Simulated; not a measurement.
We consider spinel ZnGa2O4, described by revPBE (plane waves, PAW).

Run with plane-wave cutoff 520 eV, 8×8×8 k mesh, Fermi–Dirac smearing 0.01 eV, scalar-relativistic PAW data made under PBE.

The volume scan:

| V (Å³/atom) | E − E_lowest (meV/atom) |
|---|---|
| 10.551 | 9.41 |
| 10.771 | 2.27 |
| 10.991 | 0.00 |
| 11.211 | 2.09 |
| 11.431 | 8.08 |

**Question.** Fit the third-order Birch–Murnaghan equation and give B0 and B′.

**Answer.** V0 = 10.991 Å³/atom, B0 = 159 GPa, B′ = 4.5 (fit to the energies at full precision).

Shape and atoms are relaxed at each volume.

Measured, for comparison: equilibrium volume per atom 10.34 Å³/atom (temperature not stated, not corrected to a static lattice; as tabulated in Errandonea et al. (2009), arXiv:1005.0264). Computed (rounded) less measured: equilibrium volume per atom +6.3 %.

Note: the bulk modulus comes from volumes at which shape and atoms were relaxed.

Computed values are for the static lattice.

The program is a first-principles code.
